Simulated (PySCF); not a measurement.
**CH3N (methanimine) at wB97M-V/cc-pVTZ**

What is the energy change on altering one bond length of CH3N (methanimine) at wB97M-V/cc-pVTZ? The job is set up through a Python script.

The results are computed with PySCF 2.14.0.

2 further runs of the same task are left out: 2 set aside as unsound or not needed.

**The experiment to reproduce.**

From NIST CCCBDB, for the gas: dipole moment 2 D.

How close the calculation comes is told below.

## 1. The structure to begin with

CH3N has 5 atoms, charge 0, and is taken as a singlet. As SMILES, `C=N`. Geometry: relaxed at PBE0-D4/def2-TZVP.

Bond lengths: C1–N2 1.261 Å, C1–H3 1.096 Å, C1–H4 1.092 Å, N2–H5 1.021 Å. Angles: C1–N2–H5 111.0°, N2–C1–H3 124.9°, N2–C1–H4 118.8°, H3–C1–H4 116.3°.

## 2. The energy at wB97M-V/cc-pVTZ

Contents of input.py:

```python
from pyscf import gto, dft

mol = gto.M(
    atom='''
C     -0.070298    -0.730379     0.071810
N      1.177677     1.236448    -0.426889
H     -2.060179    -0.757024     0.647609
H      0.864550    -2.564169    -0.068408
H      0.088250     2.815314    -0.224122
''',
    basis='cc-pvtz',
    charge=0,
    unit='bohr',
    max_memory=1860,
    spin=0,
    verbose=3,
)

mf = dft.RKS(mol, xc='wb97m-v')
mf.grids.level = 5
mf.nlcgrids.level = 1
mf.conv_tol = 1e-10
mf.kernel()
if not mf.converged:
    mf = mf.newton().run(mf.mo_coeff, mf.mo_occ)

e_final = mf.e_tot
print(f'total energy: {e_final:.8f} hartree')
```

On the command line:

```
$ OMP_NUM_THREADS=1 python input.py
```

What it wrote:

```text
converged SCF energy = -94.6194012251628
total energy: -94.61940123 hartree
```

Wall time 35 s (1 thread of Intel Xeon Platinum 8488C (Sapphire Rapids), shared host); peak memory 0.56 GiB.

## 3. The distorted shape at the same level

Contents of run.py:

```python
from pyscf import gto, dft

molecule = gto.M(
    atom='''
C       -0.235299      -0.698706       0.117161
N        0.623200       0.654300      -0.225900
H       -1.288299      -0.712806       0.421861
H        0.259401      -1.669106       0.042961
H        0.046700       1.489800      -0.118600
''',
    verbose=3,
    charge=0,
    max_memory=1860,
    basis='cc-pvtz',
)

mf = dft.RKS(molecule)
mf.xc = 'wb97m-v'
mf.conv_tol = 1e-10
mf.grids.level = 5
mf.nlcgrids.level = 1
mf.kernel()
if not mf.converged:
    mf = mf.newton().run(mf.mo_coeff, mf.mo_occ)

e_final = mf.e_tot
print('Final energy', e_final)
```

On the command line:

```
$ OMP_NUM_THREADS=1 python run.py
```

What it wrote:

```text
converged SCF energy = -94.5195840242459
Final energy -94.51958402424592
```

Run time: 36 s. Hardware: 1 thread of Intel Xeon Platinum 8488C (Sapphire Rapids), shared host; peak memory 0.56 GiB.

## 4. Summary of results

At wB97M-V/cc-pVTZ:

```
                                                         quantity         value
                                        first shape: total energy  -94.61940 Eh
                                       first shape: dipole moment        1.95 D
                                         first shape: HOMO energy     -10.12 eV
                                         first shape: LUMO energy       2.04 eV
                                       first shape: HOMO–LUMO gap      12.16 eV
                                    distorted shape: total energy  -94.51958 Eh
                                   distorted shape: dipole moment        2.30 D
                                     distorted shape: HOMO energy     -10.04 eV
                                     distorted shape: LUMO energy      -0.09 eV
                                   distorted shape: HOMO–LUMO gap       9.95 eV
energy change with the C1–N2 bond stretched from 1.261 to 1.639 Å      2.716 eV
```

In words: With the C1–N2 bond stretched from 1.261 to 1.639 Å the energy rises by 2.72 eV (63 kcal/mol). The first shape isn't relaxed at this level, so the change isn't measured from a minimum. Mulliken charges (first shape) run from -0.23 on N2 to +0.14 on H5; they depend strongly on the basis. Experiment gives 2.00 D for the dipole moment (NIST CCCBDB), so the computed value is 0.05 D (2.6 %) too low.
